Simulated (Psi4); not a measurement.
# PBE0/aug-cc-pVTZ run of CO (carbon monoxide)

What is the vertical ionisation energy of CO (carbon monoxide) at PBE0/aug-cc-pVTZ? The job is set up through a Python script.

The calculation is run with Psi4 1.11.

2 further runs of the same task are left out: 2 set aside as unsound or not needed.

**The experiment to reproduce.**

From NIST CCCBDB, for the gas: vertical ionisation energy 14.01 eV; dipole moment 0.11 D.

The runs below are set against these values where they give the same quantity.

**1. The structure to begin with**

CO: 2 atoms, total charge 0, spin state singlet. SMILES: `[C-]#[O+]`. The shape is that of a PBE0-D4/def2-TZVP optimisation.

Bond lengths: C1–O2 1.123 Å.

**2. A single-point energy at PBE0/aug-cc-pVTZ**

Input file job.py:

```python
import psi4

psi4.set_memory(1600000000)
psi4.set_num_threads(1)
psi4.set_output_file('psi4.out', False)

geom = psi4.geometry("""
0 1
C      0.90687957    -0.29309652     0.46714030
O     -0.90687957     0.29309652    -0.46714030
units au
symmetry c1
""")

psi4.set_options({
    'basis': 'aug-cc-pVTZ',
    'puream': True,
    'e_convergence': 1e-09,
    'd_convergence': 1e-08,
    'scf_type': 'pk',
    'dft_radial_points': 99,
    'dft_spherical_points': 590,
})

energy_value, wavefunction = psi4.energy("pbe0", return_wfn=True)
psi4.oeprop(wavefunction, "MAYER_INDICES", "LOWDIN_CHARGES", "QUADRUPOLE", title="PBE0")
print(f'pbe0 energy: {energy_value:.10f} Eh')
for k, v in sorted(psi4.core.scalar_variables().items()):
    print(f'{k:45s} {v:18.10f}')
```

Run with:

```bash
$ python job.py
```

psi4.out:

```text
[...]
  Running in c1 symmetry.
[...]
  Nuclear repulsion =   22.611783245024760
[...]
  Multiplicity = 1
[...]
  Nalpha       = 7
  Nbeta        = 7
[...]
    Number of basis functions: 92
[...]
   @RKS iter   1:  -113.17010182919819   -4.95573e-01   4.53616e-03 ADIIS/DIIS
[...]
   @RKS iter   8:  -113.22704959238895   -1.69109e-11   8.45419e-09 DIIS
[...]
    Orbital Energies [Eh]
    ---------------------
    Doubly Occupied:
       1A    -19.318952     2A    -10.344191     3A     -1.201987
       4A     -0.600108     5A     -0.497914     6A     -0.497914
       7A     -0.394590
[...]
  @RKS Final Energy:  -113.22704959238895
   => Energetics <=
    Nuclear Repulsion Energy =             22.6117832450247604
    One-Electron Energy =                -198.5109308403275463
    Two-Electron Energy =                  73.1070328637806881
    DFT Exchange-Correlation Energy =     -10.4349348608668429
    Empirical Dispersion Energy =           0.0000000000000000
    VV10 Nonlocal Energy =                  0.0000000000000000
    Total Energy =                       -113.2270495923889513
[...]
 Multipole Moments:
 ------------------------------------------------------------------------------------
     Multipole            Electronic (a.u.)      Nuclear  (a.u.)        Total (a.u.)
 ------------------------------------------------------------------------------------
 L = 1.  Multiply by 2.5417464519 to convert [e a0] to [Debye]
 Dipole X            :         -0.0000000            0.0000000           -0.0000000
 Dipole Y            :          0.0000000            0.0000000            0.0000000
 Dipole Z            :         -0.0443798           -0.0023137           -0.0466935
 Magnitude           :                                                    0.0466935
 L = 2.  Multiply by 1.3450342976 to convert [e a0^2] to [Debye ang]
 Quadrupole XX       :         -7.6170385            0.0000000           -7.6170385
 Quadrupole XY       :          0.0000000            0.0000000            0.0000000
[...]
```

Standard output:

```text
pbe0 energy: -113.2270495924 Eh
CURRENT ENERGY                                   -113.2270495924
CURRENT REFERENCE ENERGY                         -113.2270495924
DD SOLVATION ENERGY                                 0.0000000000
DFT FUNCTIONAL TOTAL ENERGY                      -113.2270495924
DFT TOTAL ENERGY                                 -113.2270495924
DFT VV10 ENERGY                                     0.0000000000
DFT XC ENERGY                                     -10.4349348609
GRID ELECTRONS ALPHA                                6.9999999961
GRID ELECTRONS BETA                                 6.9999999961
GRID ELECTRONS TOTAL                               13.9999999922
NUCLEAR REPULSION ENERGY                           22.6117832450
ONE-ELECTRON ENERGY                              -198.5109308403
PCM POLARIZATION ENERGY                             0.0000000000
PE ENERGY                                           0.0000000000
SCF ITERATION ENERGY                             -113.2270495924
SCF ITERATIONS                                      8.0000000000
SCF TOTAL ENERGY                                 -113.2270495924
TWO-ELECTRON ENERGY                                73.1070328638
XC GRID RADIAL POINTS                              99.0000000000
XC GRID SPHERICAL POINTS                          590.0000000000
XC GRID TOTAL POINTS                           115259.0000000000
```

It took 8.1 s on 1 thread of Intel Xeon Platinum 8259CL at 2.50GHz (Skylake/Cascade Lake), shared host; peak memory 0.66 GiB.

**3. The doublet cation, same level**

Input file job.py:

```python
import psi4

psi4.set_memory(1600000000)
psi4.set_num_threads(1)
psi4.set_output_file('co.out', False)

mol = psi4.geometry("""
1 2
C      0.479900    -0.155100     0.247200
O     -0.479900     0.155100    -0.247200
symmetry c1
no_reorient
no_com
""")

psi4.set_options({
    'reference': 'uks',
    'puream': True,
    'e_convergence': 1e-09,
    'd_convergence': 1e-08,
    'scf_type': 'pk',
    'dft_radial_points': 99,
    'dft_spherical_points': 590,
    'maxiter': 200,
})

energy_value = psi4.energy("pbe0/aug-cc-pVTZ", molecule=mol)
print(f'pbe0/aug-cc-pVTZ energy: {energy_value:.10f} Eh')
for k, v in sorted(psi4.core.scalar_variables().items()):
    print(f'{k:45s} {v:18.10f}')
```

Run with:

```bash
$ python job.py
```

co.out:

```text
[...]
  Running in c1 symmetry.
[...]
  Nuclear repulsion =   22.611783293223226
[...]
  Multiplicity = 2
[...]
  Nalpha       = 7
  Nbeta        = 6
[...]
    Number of basis functions: 92
[...]
   @UKS iter   1:  -112.62453811034845    4.99911e-02   5.10478e-03 ADIIS/DIIS
[...]
   @UKS iter  11:  -112.71268532240768   -3.05675e-11   8.35294e-09 DIIS
[...]
   @S^2 Observed:                7.738058695E-01
[...]
    Orbital Energies [Eh]
    ---------------------
    Alpha Occupied:
       1A    -19.729639     2A    -10.848293     3A     -1.592505
       4A     -0.987526     5A     -0.878607     6A     -0.872559
       7A     -0.872559
    Alpha Virtual:
       8A     -0.425656     9A     -0.425656    10A     -0.170921
      11A     -0.134679    12A     -0.118302    13A     -0.118302
      14A     -0.051911    15A     -0.020348    16A     -0.020348
      17A     -0.018065    18A     -0.018064    19A      0.010163
      20A      0.075939    21A      0.083977    22A      0.083977
      23A      0.162492    24A      0.162492    25A      0.169302
[...]
  @UKS Final Energy:  -112.71268532240768
   => Energetics <=
    Nuclear Repulsion Energy =             22.6117832932232261
    One-Electron Energy =                -192.7768038583889165
    Two-Electron Energy =                  67.6157438347776321
    DFT Exchange-Correlation Energy =     -10.1634085920196249
    Empirical Dispersion Energy =           0.0000000000000000
    VV10 Nonlocal Energy =                  0.0000000000000000
    Total Energy =                       -112.7126853224076797
[...]
 Multipole Moments:
 ------------------------------------------------------------------------------------
     Multipole            Electronic (a.u.)      Nuclear  (a.u.)        Total (a.u.)
 ------------------------------------------------------------------------------------
 L = 1.  Multiply by 2.5417464519 to convert [e a0] to [Debye]
 Dipole X            :          2.6149666           -1.8137591            0.8012075
 Dipole Y            :         -0.8451372            0.5861930           -0.2589441
 Dipole Z            :          1.3469884           -0.9342806            0.4127078
 Magnitude           :                                                    0.9377171
[...]
```

On the terminal:

```text
pbe0/aug-cc-pVTZ energy: -112.7126853224 Eh
CURRENT ENERGY                                   -112.7126853224
CURRENT REFERENCE ENERGY                         -112.7126853224
DD SOLVATION ENERGY                                 0.0000000000
DFT FUNCTIONAL TOTAL ENERGY                      -112.7126853224
DFT TOTAL ENERGY                                 -112.7126853224
DFT VV10 ENERGY                                     0.0000000000
DFT XC ENERGY                                     -10.1634085920
GRID ELECTRONS ALPHA                                6.9999999961
GRID ELECTRONS BETA                                 5.9999999964
GRID ELECTRONS TOTAL                               12.9999999925
NUCLEAR REPULSION ENERGY                           22.6117832932
ONE-ELECTRON ENERGY                              -192.7768038584
PCM POLARIZATION ENERGY                             0.0000000000
PE ENERGY                                           0.0000000000
SCF ITERATION ENERGY                             -112.7126853224
SCF ITERATIONS                                     11.0000000000
SCF TOTAL ENERGY                                 -112.7126853224
TWO-ELECTRON ENERGY                                67.6157438348
XC GRID RADIAL POINTS                              99.0000000000
XC GRID SPHERICAL POINTS                          590.0000000000
XC GRID TOTAL POINTS                           115262.0000000000
```

Wall time 12 s (1 thread of Intel Xeon Platinum 8259CL at 2.50GHz (Skylake/Cascade Lake), shared host); peak memory 0.66 GiB.

**4. Results**

Level: PBE0/aug-cc-pVTZ.

```
                                          quantity          value
                          singlet CO: total energy  -113.22705 Eh
                         singlet CO: dipole moment         0.12 D
                           singlet CO: HOMO energy      -10.74 eV
                           singlet CO: LUMO energy       -0.73 eV
                         singlet CO: HOMO–LUMO gap       10.00 eV
                      doublet cation: total energy  -112.71269 Eh
doublet cation: HOMO energy (highest over α and β)      -23.67 eV
 doublet cation: LUMO energy (lowest over α and β)      -16.96 eV
                              doublet cation: ⟨S²⟩          0.774
vertical ionisation energy (to the doublet cation)      13.997 eV
```

The vertical ionisation energy comes to 14.00 eV (323 kcal/mol). −ε(HOMO) before ionisation, 10.74 eV, is 3.26 eV below this ionisation energy. The measured vertical value is 14.01 eV (NIST CCCBDB): this level is 0.01 eV (0.1 %) too low. At PBE0/aug-cc-pVTZ: Experiment gives 0.11 D for the dipole moment (NIST CCCBDB), so the computed value is within 0.01 D.
